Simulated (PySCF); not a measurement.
**Butanenitrile (C₄H₇N): electronic excitations at several levels of theory**

How much do the electronic excitations of Butanenitrile (C₄H₇N) (`CCCC#N`) depend on the level of theory, and what does each level cost?

Computed with PySCF 2.14.0, with density-fitted response routines of our own, on a single molecule in the gas phase. Atoms count from 0, in the outputs and in this text.

**Experimental background.**

From NIST CCCBDB Release 22 (SRD 101), experimental dipoles, for the gas: dipole moment 4.07 D.

NIST CCCBDB Release 22 (SRD 101), experimental polarizabilities reports, for the gas: polarisability 8.4 Å³.

The runs below are set against these values where they give the same quantity.

## Step 1: The starting structure

12 atoms, charge 0, multiplicity 1; geometry from: MMFF94s.

Bonds of the start (Å): C0–C1 1.52, C1–C2 1.53, C2–C3 1.47, C3–N4 1.16, C0–H5 1.09, C0–H6 1.09, C0–H7 1.09, C1–H8 1.10, C1–H9 1.10, C2–H10 1.10, C2–H11 1.10.

## Step 2: Geometry optimisation at PBE0-D3(BJ)/def2-SVP

What the job is given:

```
{"job": {"xc": "PBE0", "basis": "def2-SVP", "d3": "d3bj", "grid": 1, "kind": "geom"}, "charge": 0, "multiplicity": 1}
C     -1.565534    -0.343074     0.003858
C     -0.073857    -0.562911     0.199942
C      0.723004     0.706708    -0.092495
C      2.162002     0.483421     0.099880
N      3.299112     0.308982     0.251323
H     -2.115876    -1.264457     0.218586
H     -1.938133     0.438928     0.673165
H     -1.786404    -0.047895    -1.026877
H      0.259785    -1.375979    -0.456668
H      0.109247    -0.892995     1.230015
H      0.387966     1.516420     0.566058
H      0.538689     1.032852    -1.122657
```

What it wrote:

```text
step   0  E = -210.97308374  max force = 0.011322
step   1  E = -210.97342862  max force = 0.002453
step   2  E = -210.97360204  max force = 0.000923
step   3  E = -210.97369316  max force = 0.001011
step   4  E = -210.97373749  max force = 0.001002
step   5  E = -210.97376896  max force = 0.000531
step   6  E = -210.97377858  max force = 0.000692
step   7  E = -210.97378320  max force = 0.000429
optimisation converged
```

It took 30 s on 1 thread, shared host.

The steps of the relaxation:

```csv
step,energy from step 0 (eV),largest force component (eV/Å)
0,0.0000,0.5822
1,-0.0094,0.1261
2,-0.0141,0.0475
3,-0.0166,0.0520
4,-0.0178,0.0515
5,-0.0186,0.0273
6,-0.0189,0.0356
7,-0.0190,0.0221
```

Distances of close pairs at the start and the end, largest changes first:

```csv
bond,before (Å),after (Å),change (Å)
C2–C3,1.469,1.457,-0.011
C0–H6,1.095,1.102,+0.007
C2–H10,1.096,1.103,+0.007
C0–H7,1.095,1.102,+0.007
C2–H11,1.096,1.103,+0.007
C0–H5,1.095,1.100,+0.005
C1–H8,1.097,1.102,+0.005
C1–H9,1.097,1.102,+0.005
```

The end geometry stands in the next job.

```csv
at the end point,value
point group (found at 0.08 Å tolerance),Cs
"rotational constants (GHz, main isotopes)","24.052, 2.261, 2.150"
dipole moment (D),4.04
```

## Step 3: TDDFT and polarisability: wB97X-D/def2-SVPD

What the job is given:

```
{"job": {"kind": "uv", "xc": "wB97X-D", "basis": "def2-SVPD", "ip": true}, "charge": 0, "multiplicity": 1}
C     -1.515198    -0.497129    -0.184645
C     -0.055516    -0.569035     0.228841
C      0.680992     0.746392    -0.036629
C      2.083830     0.710487     0.356986
N      3.196178     0.660660     0.672234
H     -2.027817    -1.451488     0.004527
H     -2.052583     0.285768     0.373972
H     -1.619000    -0.269736    -1.257536
H      0.456554    -1.381124    -0.312132
H      0.026506    -0.815317     1.299781
H      0.194936     1.574599     0.506345
H      0.631126     1.005913    -1.107598
```

With the program's defaults for keys left out, this is: TDDFT wB97X-D/def2-SVPD, vertical, gas phase, core orbitals frozen in the response.

What it wrote:

```text
coarse grid: 9752 points
cycle   1  E = -211.0656291110  dE =  4.763e-01  |g| = 4.881e-01  |ddm| = 4.173e+00
cycle   2  E = -210.9907318999  dE =  7.490e-02  |g| = 8.021e-01  |ddm| = 1.350e+00
cycle   3  E = -211.1293018123  dE = -1.386e-01  |g| = 3.547e-02  |ddm| = 8.544e-01
cycle   4  E = -211.1296109280  dE = -3.091e-04  |g| = 2.082e-02  |ddm| = 1.200e-01
cycle   5  E = -211.1297214626  dE = -1.105e-04  |g| = 3.286e-03  |ddm| = 3.705e-02
cycle   6  E = -211.1297248876  dE = -3.425e-06  |g| = 1.097e-03  |ddm| = 1.032e-02
final grid: 93432 points
cycle   7  E = -211.1600846564  dE = -8.770e-05  |g| = 4.486e-03  |ddm| = 1.177e-01
cycle   8  E = -211.1600822709  dE =  2.385e-06  |g| = 5.767e-03  |ddm| = 1.421e-02
cycle   9  E = -211.1600891856  dE = -6.915e-06  |g| = 9.664e-04  |ddm| = 6.378e-03
cycle  10  E = -211.1600893846  dE = -1.990e-07  |g| = 2.252e-04  |ddm| = 1.732e-03
cycle  11  E = -211.1600893990  dE = -1.439e-08  |g| = 3.987e-05  |ddm| = 5.127e-04
cycle  12  E = -211.1600893996  dE = -5.697e-10  |g| = 1.237e-05  |ddm| = 1.316e-04
converged SCF energy = -211.1600893996

Static polarisability (au): isotropic 53.263, principal 44.156 47.056 68.577

Singlet excitations
state   eV       nm        f      main configurations
  1   7.7207    160.6   0.00003   H-1->L+3 0.28, H->L+2 0.23, H-1->L+1 0.13
  2   8.0798    153.4   0.00440   H-1->L+2 0.37, H->L+3 0.21, H->L+1 0.14
  3   8.0920    153.2   0.00091   H->L+2 0.50, H-1->L+3 0.15, H-1->L+1 0.10
  4   9.0168    137.5   0.00730   H-1->L 0.56, H-1->L+3 0.31
  5   9.0766    136.6   0.01591   H->L 0.62, H->L+3 0.23
  6   9.3996    131.9   0.01222   H-3->L+3 0.42, H-3->L+1 0.24, H-3->L 0.20
  7   9.4911    130.6   0.01606   H-3->L+2 0.76, H-3->L+1 0.14
  8   9.5138    130.3   0.01387   H-2->L 0.82
  9   9.8968    125.3   0.04407   H-4->L 0.48, H->L+3 0.14, H->L+1 0.12
 10  10.1685    121.9   0.07605   H-3->L 0.40, H-3->L+3 0.20

Triplet excitations (Tamm-Dancoff, eV): 6.4155 7.0644 7.0678 7.7630
Vertical ionisation energy (delta-SCF) = 11.7448 eV
```

It took 2.3 min on 1 thread, shared host.

The orbitals next to the gap, with their largest atomic shares:

```csv
orbital,eV,atoms
HOMO−3,-12.19,"N4 70 %, C3 16 %, C2 4 %"
HOMO−2,-12.04,"C1 25 %, C0 21 %, H9 10 %"
HOMO−1,-11.23,"N4 42 %, C3 31 %, C2 11 %"
HOMO,-11.22,"N4 42 %, C3 31 %, C2 10 %"
LUMO,1.99,"C0 18 %, C2 16 %, C3 13 %"
LUMO+1,2.76,"C3 18 %, C0 17 %, N4 16 %"
LUMO+2,2.77,"N4 31 %, C3 27 %, C2 14 %"
```

With each of the 10 states as a Gaussian band of 0.4 eV half-width at 1/e, the curve within the window shown has maxima at 153 nm (ε 220), 123 nm (ε 4,600) L/(mol cm). Beyond the last state computed it falls off for lack of states. The curve at chosen wavelengths:

| nm | ε (L/mol/cm) |
| --- | --- |
| 118 | 1990 |
| 120 | 3479 |
| 122 | 4454 |
| 125 | 4254 |
| 127 | 3604 |
| 129 | 3045 |
| 131 | 2629 |
| 133 | 2253 |
| 136 | 1647 |
| 138 | 1220 |
| 140 | 820 |
| 142 | 498 |
| 144 | 292 |
| 147 | 181 |
| 149 | 188 |
| 151 | 210 |
| 153 | 218 |
| 155 | 202 |
| 158 | 144 |
| 160 | 100 |
| 162 | 62 |
| 164 | 35 |
| 166 | 18 |
| 169 | 6 |
| 171 | 3 |
| 173 | 1 |

Ground-state properties from the same run:

```csv
property,computed,measured
dipole moment (D),4.31,4.07
polarisability (Å³),7.89,8.40
HOMO–LUMO gap (eV),13.21,–
−ε(HOMO) (eV),11.22,–
```

Measured: gas; NIST CCCBDB Release 22 (SRD 101), experimental dipoles; gas; NIST CCCBDB Release 22 (SRD 101), experimental polarizabilities.

## Step 4: Ultraviolet spectrum: LC-wPBE/def2-SVPD

Settings changed since step 3:

```diff
@@ -1,2 +1,2 @@
-{"job": {"kind": "uv", "xc": "wB97X-D", "basis": "def2-SVPD", "ip": true}, "charge": 0, "multiplicity": 1}
+{"job": {"kind": "uv", "xc": "LC-wPBE", "basis": "def2-SVPD", "ip": true}, "charge": 0, "multiplicity": 1}
 C     -1.515198    -0.497129    -0.184645
```

Method: TDDFT LC-wPBE/def2-SVPD, vertical, gas phase, core orbitals frozen in the response.

What it wrote:

```text
coarse grid: 9752 points
cycle   1  E = -210.9885074134  dE =  5.568e-01  |g| = 5.134e-01  |ddm| = 4.136e+00
cycle   2  E = -210.9400331912  dE =  4.847e-02  |g| = 7.662e-01  |ddm| = 1.308e+00
cycle   3  E = -211.0610698156  dE = -1.210e-01  |g| = 3.406e-02  |ddm| = 8.188e-01
cycle   4  E = -211.0615391548  dE = -4.693e-04  |g| = 1.313e-02  |ddm| = 1.360e-01
cycle   5  E = -211.0615865510  dE = -4.740e-05  |g| = 3.845e-03  |ddm| = 3.593e-02
cycle   6  E = -211.0615914579  dE = -4.907e-06  |g| = 8.039e-04  |ddm| = 1.177e-02
final grid: 93432 points
cycle   7  E = -211.0964872089  dE = -1.822e-05  |g| = 3.107e-03  |ddm| = 5.069e-02
cycle   8  E = -211.0964885795  dE = -1.371e-06  |g| = 2.157e-03  |ddm| = 8.824e-03
cycle   9  E = -211.0964896924  dE = -1.113e-06  |g| = 3.991e-04  |ddm| = 2.998e-03
cycle  10  E = -211.0964897156  dE = -2.317e-08  |g| = 2.250e-04  |ddm| = 7.252e-04
cycle  11  E = -211.0964897172  dE = -1.661e-09  |g| = 4.026e-05  |ddm| = 2.866e-04
cycle  12  E = -211.0964897177  dE = -4.327e-10  |g| = 7.159e-06  |ddm| = 1.066e-04
converged SCF energy = -211.0964897177

Static polarisability (au): isotropic 51.831, principal 43.136 45.835 66.523

Singlet excitations
state   eV       nm        f      main configurations
  1   7.7637    159.7   0.00005   H-1->L+4 0.36, H->L+3 0.21
  2   8.2036    151.1   0.00322   H->L+4 0.29, H-1->L+3 0.28
  3   8.2142    150.9   0.00109   H->L+3 0.37, H-1->L+4 0.21, H-1->L+3 0.09
  4   9.4501    131.2   0.00498   H-1->L 0.46, H-1->L+1 0.20, H->L 0.10
  5   9.5513    129.8   0.00750   H->L 0.38, H-3->L+4 0.17, H->L+1 0.15
  6   9.5899    129.3   0.02398   H-3->L+4 0.56, H->L 0.10
  7   9.6660    128.3   0.01947   H-3->L+3 0.75, H-3->L+5 0.11
  8   9.9211    125.0   0.01222   H-2->L 0.72, H-1->L+1 0.08
  9  10.3153    120.2   0.04382   H-4->L 0.46, H->L+1 0.17
 10  10.6430    116.5   0.12679   H-3->L 0.42, H-3->L+1 0.12, H-5->L 0.09

Triplet excitations (Tamm-Dancoff, eV): 6.2731 6.8871 6.8933 7.8102
Vertical ionisation energy (delta-SCF) = 12.9211 eV
```

Run time: 1.8 min. Hardware: 1 thread, shared host.

Key values: HOMO -12.17 eV, LUMO 2.11 eV; lowest singlet 7.76 eV.

## Step 5: Ultraviolet spectrum: PBE0/6-31G*

Settings changed since step 4:

```diff
@@ -1,2 +1,2 @@
-{"job": {"kind": "uv", "xc": "LC-wPBE", "basis": "def2-SVPD", "ip": true}, "charge": 0, "multiplicity": 1}
+{"job": {"kind": "uv", "xc": "PBE0", "basis": "6-31G*"}, "charge": 0, "multiplicity": 1}
 C     -1.515198    -0.497129    -0.184645
```

With the program's defaults for keys left out, this is: TDDFT PBE0/6-31G*, vertical, gas phase, core orbitals frozen in the response.

What it wrote:

```text
coarse grid: 9752 points
cycle   1  E = -211.1070367947  dE =  3.862e-01  |g| = 4.540e-01  |ddm| = 3.180e+00
cycle   2  E = -210.9739910143  dE =  1.330e-01  |g| = 9.026e-01  |ddm| = 1.215e+00
cycle   3  E = -211.1567883128  dE = -1.828e-01  |g| = 1.335e-01  |ddm| = 8.032e-01
cycle   4  E = -211.1610207863  dE = -4.232e-03  |g| = 3.229e-02  |ddm| = 1.310e-01
cycle   5  E = -211.1612592181  dE = -2.384e-04  |g| = 7.803e-03  |ddm| = 3.978e-02
cycle   6  E = -211.1612756206  dE = -1.640e-05  |g| = 8.839e-04  |ddm| = 8.999e-03
cycle   7  E = -211.1612757721  dE = -1.515e-07  |g| = 3.508e-04  |ddm| = 9.175e-04
final grid: 93432 points
cycle   8  E = -211.1176698459  dE = -2.098e-05  |g| = 6.342e-03  |ddm| = 1.910e-02
cycle   9  E = -211.1176691495  dE =  6.964e-07  |g| = 6.695e-03  |ddm| = 1.245e-02
cycle  10  E = -211.1176807970  dE = -1.165e-05  |g| = 5.864e-04  |ddm| = 6.032e-03
cycle  11  E = -211.1176808719  dE = -7.489e-08  |g| = 2.614e-04  |ddm| = 8.252e-04
cycle  12  E = -211.1176808848  dE = -1.289e-08  |g| = 9.849e-05  |ddm| = 2.492e-04
cycle  13  E = -211.1176808870  dE = -2.178e-09  |g| = 1.480e-05  |ddm| = 7.985e-05
cycle  14  E = -211.1176808870  dE = -4.684e-11  |g| = 4.211e-06  |ddm| = 1.418e-05
converged SCF energy = -211.1176808870

Static polarisability (au): isotropic 44.575, principal 36.070 37.977 59.676

Singlet excitations
state   eV       nm        f      main configurations
  1   7.7650    159.7   0.00007   H-1->L 0.61, H->L+1 0.33
  2   8.1709    151.7   0.00811   H->L 0.50, H-1->L+1 0.45
  3   8.1881    151.4   0.00172   H->L+1 0.63, H-1->L 0.32
  4   9.3415    132.7   0.01428   H-2->L 0.96
  5   9.4786    130.8   0.01808   H-2->L+1 0.98
  6   9.8731    125.6   0.00106   H-3->L 0.91
  7  10.0793    123.0   0.07955   H->L+2 0.52, H->L 0.18, H-4->L 0.11
  8  10.1970    121.6   0.00863   H-3->L+1 0.83, H->L+2 0.09
  9  10.2235    121.3   0.00008   H-1->L+2 0.88
 10  10.3859    119.4   0.01613   H-4->L 0.75, H->L+2 0.21

Triplet excitations (Tamm-Dancoff, eV): 6.2742 6.8850 6.8920 7.8024
```

Wall time 6 s (1 thread, shared host).

This run: HOMO -9.00 eV, LUMO 1.22 eV; lowest singlet 7.76 eV.

## Step 6: Excited states and response: PBE0/def2-SVP

Settings changed since step 5:

```diff
@@ -1,2 +1,2 @@
-{"job": {"kind": "uv", "xc": "PBE0", "basis": "6-31G*"}, "charge": 0, "multiplicity": 1}
+{"job": {"kind": "uv", "xc": "PBE0", "basis": "def2-SVP"}, "charge": 0, "multiplicity": 1}
 C     -1.515198    -0.497129    -0.184645
```

Level: TDDFT PBE0/def2-SVP, vertical, gas phase, core orbitals frozen in the response.

What it wrote:

```text
coarse grid: 9752 points
cycle   1  E = -210.8862477424  dE =  3.520e-01  |g| = 4.435e-01  |ddm| = 3.487e+00
cycle   2  E = -210.7432783188  dE =  1.430e-01  |g| = 9.206e-01  |ddm| = 1.145e+00
cycle   3  E = -210.9348312082  dE = -1.916e-01  |g| = 1.121e-01  |ddm| = 7.378e-01
cycle   4  E = -210.9378284650  dE = -2.997e-03  |g| = 3.228e-02  |ddm| = 1.218e-01
cycle   5  E = -210.9380713180  dE = -2.429e-04  |g| = 7.383e-03  |ddm| = 4.036e-02
cycle   6  E = -210.9380859283  dE = -1.461e-05  |g| = 9.496e-04  |ddm| = 9.864e-03
cycle   7  E = -210.9380861186  dE = -1.903e-07  |g| = 3.247e-04  |ddm| = 1.211e-03
final grid: 93432 points
cycle   8  E = -210.9667734476  dE = -1.996e-05  |g| = 6.007e-03  |ddm| = 2.482e-02
cycle   9  E = -210.9667720912  dE =  1.356e-06  |g| = 6.497e-03  |ddm| = 1.242e-02
cycle  10  E = -210.9667831090  dE = -1.102e-05  |g| = 4.831e-04  |ddm| = 6.302e-03
cycle  11  E = -210.9667831681  dE = -5.911e-08  |g| = 1.255e-04  |ddm| = 6.802e-04
cycle  12  E = -210.9667831690  dE = -9.326e-10  |g| = 1.099e-04  |ddm| = 1.609e-04
cycle  13  E = -210.9667831716  dE = -2.641e-09  |g| = 1.333e-05  |ddm| = 8.546e-05
cycle  14  E = -210.9667831717  dE = -4.064e-11  |g| = 3.557e-06  |ddm| = 1.419e-05
converged SCF energy = -210.9667831717

Static polarisability (au): isotropic 45.626, principal 36.968 39.375 60.535

Singlet excitations
state   eV       nm        f      main configurations
  1   7.7849    159.3   0.00007   H->L 0.52, H-1->L+1 0.30, H->L+2 0.12
  2   8.1809    151.6   0.00769   H-1->L 0.44, H->L+1 0.43
  3   8.2016    151.2   0.00171   H-1->L+1 0.63, H->L 0.27
  4   9.2639    133.8   0.01380   H-2->L 0.84, H-2->L+2 0.11
  5   9.4117    131.7   0.01355   H-2->L+1 0.60, H->L+2 0.22, H-3->L 0.08
  6   9.4350    131.4   0.00428   H-2->L+1 0.38, H->L+2 0.34, H-3->L 0.12
  7   9.4512    131.2   0.01895   H-1->L+2 0.56, H-1->L 0.29
  8   9.6796    128.1   0.00292   H-3->L 0.75, H->L+2 0.20
  9  10.0401    123.5   0.02684   H-3->L+1 0.84, H->L+1 0.10
 10  10.1384    122.3   0.01927   H-4->L 0.87

Triplet excitations (Tamm-Dancoff, eV): 6.3009 6.9089 6.9176 7.7597
```

Run time: 7.9 s. Hardware: 1 thread, shared host.

Key values: HOMO -9.17 eV, LUMO 0.94 eV; lowest singlet 7.78 eV.

## Step 7: Excited states and response: PBE0/def2-TZVP

Settings changed since step 6:

```diff
@@ -1,2 +1,2 @@
-{"job": {"kind": "uv", "xc": "PBE0", "basis": "def2-SVP"}, "charge": 0, "multiplicity": 1}
+{"job": {"kind": "uv", "xc": "PBE0", "basis": "def2-TZVP"}, "charge": 0, "multiplicity": 1}
 C     -1.515198    -0.497129    -0.184645
```

With the program's defaults for keys left out, this is: TDDFT PBE0/def2-TZVP, vertical, gas phase, core orbitals frozen in the response.

What it wrote:

```text
coarse grid: 9752 points
cycle   1  E = -211.1549586982  dE =  3.720e-01  |g| = 4.648e-01  |ddm| = 2.462e+00
cycle   2  E = -211.0177019227  dE =  1.373e-01  |g| = 9.278e-01  |ddm| = 1.700e+00
cycle   3  E = -211.2047534235  dE = -1.871e-01  |g| = 1.399e-01  |ddm| = 1.217e+00
cycle   4  E = -211.2090558376  dE = -4.302e-03  |g| = 4.054e-02  |ddm| = 1.068e-01
cycle   5  E = -211.2094259355  dE = -3.701e-04  |g| = 9.589e-03  |ddm| = 4.729e-02
cycle   6  E = -211.2094488197  dE = -2.288e-05  |g| = 1.102e-03  |ddm| = 1.095e-02
cycle   7  E = -211.2094490724  dE = -2.527e-07  |g| = 3.723e-04  |ddm| = 1.742e-03
final grid: 93432 points
cycle   8  E = -211.1975232945  dE = -5.160e-05  |g| = 6.358e-03  |ddm| = 6.721e-02
cycle   9  E = -211.1975217698  dE =  1.525e-06  |g| = 6.727e-03  |ddm| = 1.148e-02
cycle  10  E = -211.1975329706  dE = -1.120e-05  |g| = 6.126e-04  |ddm| = 5.087e-03
cycle  11  E = -211.1975330507  dE = -8.009e-08  |g| = 2.520e-04  |ddm| = 1.001e-03
cycle  12  E = -211.1975330576  dE = -6.938e-09  |g| = 1.818e-04  |ddm| = 3.843e-04
cycle  13  E = -211.1975330646  dE = -6.997e-09  |g| = 2.120e-05  |ddm| = 1.230e-04
cycle  14  E = -211.1975330647  dE = -9.373e-11  |g| = 4.774e-06  |ddm| = 1.555e-05
converged SCF energy = -211.1975330647

Static polarisability (au): isotropic 51.847, principal 42.284 45.036 68.220

Singlet excitations
state   eV       nm        f      main configurations
  1   7.6764    161.5   0.00001   H-1->L 0.34, H->L+1 0.29, H-1->L+2 0.28
  2   8.0242    154.5   0.00772   H-1->L+1 0.41, H->L 0.34, H->L+2 0.18
  3   8.0459    154.1   0.00105   H->L+1 0.62, H-1->L 0.20, H-1->L+2 0.11
  4   8.8353    140.3   0.01131   H->L 0.49, H->L+2 0.34
  5   8.8404    140.2   0.00161   H-1->L+2 0.46, H-1->L 0.38
  6   9.1862    135.0   0.00971   H-3->L 0.69, H-3->L+2 0.28
  7   9.2676    133.8   0.00846   H-2->L 0.91
  8   9.3448    132.7   0.01345   H-3->L+1 0.96
  9   9.7058    127.7   0.02418   H-4->L 0.58, H->L+3 0.33
 10   9.8193    126.3   0.02175   H-2->L+1 0.64, H-4->L 0.11, H-1->L+1 0.09

Triplet excitations (Tamm-Dancoff, eV): 6.2517 6.8242 6.8319 7.7103
```

It took 20 s on 1 thread, shared host.

This run: HOMO -9.23 eV, LUMO 0.52 eV; lowest singlet 7.68 eV.

## Step 8: Ultraviolet spectrum: PBE0/aug-cc-pVDZ

Settings changed since step 7:

```diff
@@ -1,2 +1,2 @@
-{"job": {"kind": "uv", "xc": "PBE0", "basis": "def2-TZVP"}, "charge": 0, "multiplicity": 1}
+{"job": {"kind": "uv", "xc": "PBE0", "basis": "aug-cc-pVDZ"}, "charge": 0, "multiplicity": 1}
 C     -1.515198    -0.497129    -0.184645
```

Method: TDDFT PBE0/aug-cc-pVDZ, vertical, gas phase, core orbitals frozen in the response.

What it wrote:

```text
coarse grid: 9752 points
cycle   1  E = -211.0841154912  dE =  4.014e-01  |g| = 4.414e-01  |ddm| = 9.023e+00
cycle   2  E = -210.9496290252  dE =  1.345e-01  |g| = 9.005e-01  |ddm| = 2.787e+00
cycle   3  E = -211.1315788884  dE = -1.819e-01  |g| = 1.253e-01  |ddm| = 1.847e+00
cycle   4  E = -211.1352961273  dE = -3.717e-03  |g| = 3.309e-02  |ddm| = 2.937e-01
cycle   5  E = -211.1355486254  dE = -2.525e-04  |g| = 8.205e-03  |ddm| = 7.947e-02
cycle   6  E = -211.1355668035  dE = -1.818e-05  |g| = 9.655e-04  |ddm| = 2.322e-02
cycle   7  E = -211.1355670082  dE = -2.047e-07  |g| = 3.124e-04  |ddm| = 2.777e-03
final grid: 93432 points
cycle   8  E = -211.1451940100  dE = -2.395e-05  |g| = 6.502e-03  |ddm| = 1.837e-01
cycle   9  E = -211.1451923216  dE =  1.688e-06  |g| = 7.040e-03  |ddm| = 3.270e-02
cycle  10  E = -211.1452053178  dE = -1.300e-05  |g| = 6.636e-04  |ddm| = 1.510e-02
cycle  11  E = -211.1452054159  dE = -9.809e-08  |g| = 2.832e-04  |ddm| = 1.665e-03
cycle  12  E = -211.1452054303  dE = -1.442e-08  |g| = 1.142e-04  |ddm| = 6.595e-04
cycle  13  E = -211.1452054333  dE = -2.963e-09  |g| = 1.554e-05  |ddm| = 2.751e-04
cycle  14  E = -211.1452054333  dE = -5.360e-11  |g| = 4.050e-06  |ddm| = 4.159e-05
converged SCF energy = -211.1452054333

Static polarisability (au): isotropic 54.668, principal 44.772 47.975 71.256

Singlet excitations
state   eV       nm        f      main configurations
  1   7.6193    162.7   0.00002   H-1->L+4 0.31, H-1->L 0.22, H->L+5 0.14
  2   7.8757    157.4   0.00984   H->L 0.57, H-1->L+5 0.11
  3   7.9369    156.2   0.00002   H->L+5 0.35, H-1->L 0.35
  4   8.1472    152.2   0.00350   H-1->L+4 0.40, H-1->L 0.24, H->L+5 0.11
  5   8.1570    152.0   0.00089   H->L+4 0.29, H->L 0.26, H-1->L+5 0.18
  6   8.5725    144.6   0.00568   H-2->L 0.67, H-1->L+1 0.21
  7   8.6419    143.5   0.00879   H->L+1 0.81
  8   8.6954    142.6   0.02660   H-1->L+1 0.57, H-2->L 0.21
  9   8.7363    141.9   0.02852   H-1->L+2 0.73, H->L+2 0.10
 10   8.7551    141.6   0.00326   H->L+2 0.70, H-1->L+2 0.10, H->L+5 0.10

Triplet excitations (Tamm-Dancoff, eV): 6.2544 6.8279 6.8395 7.6472
```

It took 24 s on 1 thread, shared host.

In short: HOMO -9.24 eV, LUMO -0.32 eV; lowest singlet 7.62 eV.

[end of part 1 of 2]
